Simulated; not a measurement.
With PBE in a plane-wave PAW code, Ti$_{5}$Si$_{3}$ in the hexagonal phase (P6_3/mcm; Ti on 4d, Ti on 6g, Si on 6g) relaxes to a = 7.470 Å, c = 5.129 Å. Its formation energy from the elements is -0.77 eV/atom, with no fitted shifts.

Electronic character: metallic (no gap).

Measured, for comparison: ΔH_f (eV/atom) -0.76 [room temperature; 298 K; as given in Amanda Wang, Ryan Kingsbury, Matthew McDermott et al., Scientific Reports (2021), doi:10.1038/s41598-021-94550-5] against -0.77. The calculation is for a static lattice.

The first step of the workflow began from a Materials Project structure, measured or hypothetical; the Crystallography Open Database files this formula in space group No. 193, but the cells were not matched. Its standing as an ambient phase is unchecked. Symmetry was held in the PBE relaxation; its stability against distortions is not shown here. The run is not spin-polarised. The references are the lowest solids computed at this level, not always the standard phases.

Potentials: the earlier of the program's two PAW sets.
